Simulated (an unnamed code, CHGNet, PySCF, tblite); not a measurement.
**Ladder of methods for the cohesive energy of rock-salt LiF**

Reference value: 4.46 eV/atom (measured, static lattice: zero-point vibration energy added; as tabulated in Mejia-Rodriguez and Trickey (2018), arXiv:1807.09216).

```
level (code)           value (eV/atom)  cell (Å³/atom)  error (eV/atom)
---------------------  ---------------  --------------  ---------------
GFN1-xTB (tblite)                 4.18            8.91            -0.28
CHGNet-r²SCAN                     4.51            7.86            +0.05
PBE (PySCF)                4.32 ± 0.04            8.40            -0.14
PBE-D4 (unnamed code)                   4.39            8.27            -0.07
r²SCAN+rVV10 (unnamed code)             4.46            7.84             0.00
r²SCANh (unnamed code)                  4.36            7.87            -0.10
Hartree–Fock (PySCF)       3.38 ± 0.05            7.89            -1.08
MP2 (PySCF)                 4.58 ± 0.1            8.20            +0.12
CCSD(T) (PySCF)             4.46 ± 0.1            8.09             0.00
```

Leaving aside GFN1-xTB (doubt noted below), CHGNet-r²SCAN (doubt noted below): Once the reference is moved by up to 0.04 eV/atom (a margin picked here for doubts on the reference and the settings) and values within 0.03 eV/atom count as equal, the nearest by the central values (the ± bars, which could also bring in MP2 and PBE, left out) can be r²SCAN+rVV10 (0.00 eV/atom), CCSD(T) (0.00 eV/atom), PBE-D4 (-0.07 eV/atom) or r²SCANh (-0.10 eV/atom). Of all the levels compared here, Hartree–Fock (-1.08 eV/atom) misses by most. Within 0.2 eV/atom: PBE, PBE-D4, r²SCAN+rVV10, r²SCANh, MP2, CCSD(T).

Free atoms are spin-polarised, in the lowest state found; at levels without +SOC their spin–orbit coupling is left out.  A ± on a computed value is a rough bar: the spread of its extrapolation, a floor set from checks against published values, or a statistical error. GFN1-xTB: the free atoms are run in the same model without spin. GFN1-xTB: the method was fitted mainly to molecules. GFN1-xTB: the run uses a supercell at the zone centre in place of a k mesh. CHGNet-r²SCAN: free atoms can lie outside what these potentials were trained on. Each level is taken at its own relaxed cell. Cutoffs and k meshes differ between the levels. The unnamed code's density-functional and Hartree–Fock values are scalar-relativistic unless marked +SOC, with PAW data made under PBE.

Machine-learned potentials (CHGNet-r²SCAN) are trained on DFT data: a solid inside that data is no test of them.

Differences are worked out from the printed values.

The unnamed code is a quantum-chemistry and plane-wave program.
